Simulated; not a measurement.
## Data sheet: Ru (DFT)

Ru:
```
CELL_PARAMETERS angstrom
      2.69050     0.00000     0.00000
     -1.34525     2.33004     0.00000
      0.00000     0.00000     4.25101
ATOMIC_POSITIONS crystal
  Ru 0.66667 0.33333 0.75000
  Ru 0.33333 0.66667 0.25000
```

Space group P6_3/mmc (No. 194), hcp (Mg type); conventional cell a = 2.6905 Å, b = 2.6905 Å, c = 4.2510 Å, α = 90.00°, β = 90.00°, γ = 120.00°.

Method: plane-wave PAW PBEsol. Geometry: relaxed at this level of theory. Other levels are named where they apply.

**Cell and energy**

- Volume per atom = 13.32 Å³
- Density = 12.60 g/cm³

**Electronic structure**

- Electronic character = metallic (no gap)
- Density of states at the Fermi level = 0.79 states/eV per atom (mean over ±0.08 eV)
- Gap with spin–orbit coupling = none (metallic)

**Mechanics**

- Bulk modulus (Birch–Murnaghan fit) = 3470 kbar
- Pressure derivative B′ = 4.8
- Elastic constants (relaxed ions, GPa) = C11 = 629, C12 = 204, C13 = 189, C33 = 707, C44 = 205
- Mechanical stability = stable (all eigenvalues of C positive)
- Hill bulk and shear moduli = 347 and 216 GPa
- Young's modulus = 537 GPa
- Poisson's ratio = 0.24
- Debye temperature from the elastic constants = 577 K

**Phonons**

- Highest zone-centre frequency: 263 cm^-1
- Zone-centre stability: no imaginary mode at Γ

Measured values beside these (the calculation is for a static lattice, so differences also hold thermal and zero-point effects unless the basis says static lattice):

```tsv
quantity	measured	PBEsol	basis and source
V (Å³/atom)	13.45	13.32	static lattice; 0 K; as given in K. Lejaeghere, V. Van Speybroeck, G. Van Oost et al., Critical reviews in solid state and materials sciences (2013), arXiv:1204.2733
B₀ (GPa)	318	347	static lattice; 0 K; zero-point energy and finite temperature contributions removed; as given in Vázquez-Parga, Fernández-Martínez, Viñes, J. Chem. Theory Comput. (2023), doi:10.1021/acs.jctc.3c00612
C11 (GPa)	563	629	temperature not stated; as given in Michael J. Mehl, Dimitrios A. Papaconstantopoulos, Physical review. B, Condensed matter (1996), arXiv:mtrl-th/9602003
C12 (GPa)	188	204	temperature not stated; as given in Michael J. Mehl, Dimitrios A. Papaconstantopoulos, Physical review. B, Condensed matter (1996), arXiv:mtrl-th/9602003
C13 (GPa)	168	189	temperature not stated; as given in Michael J. Mehl, Dimitrios A. Papaconstantopoulos, Physical review. B, Condensed matter (1996), arXiv:mtrl-th/9602003
C33 (GPa)	624	707	temperature not stated; as given in Michael J. Mehl, Dimitrios A. Papaconstantopoulos, Physical review. B, Condensed matter (1996), arXiv:mtrl-th/9602003
C44 (GPa)	181	205	temperature not stated; as given in Michael J. Mehl, Dimitrios A. Papaconstantopoulos, Physical review. B, Condensed matter (1996), arXiv:mtrl-th/9602003
```

Symmetry was held in the PBEsol relaxation. No spin polarisation was allowed. As this level gives no gap, shear constants depend on the k-mesh and smearing (Fermi–Dirac, 0.1 eV here). As this level gives no gap, phonon frequencies hold no LO–TO term and depend on the k-mesh and smearing (Fermi–Dirac, 0.1 eV here). Axis ratios of metals converge slowly with the k-mesh, so a and c are less sure than the volume. Spin–orbit coupling is left out wherever it is not named.

Potentials: the earlier of the program's two PAW sets. The files were generated under PBE; for other functionals the program regenerates the frozen cores, and for LDA and PBEsol the local potential too.
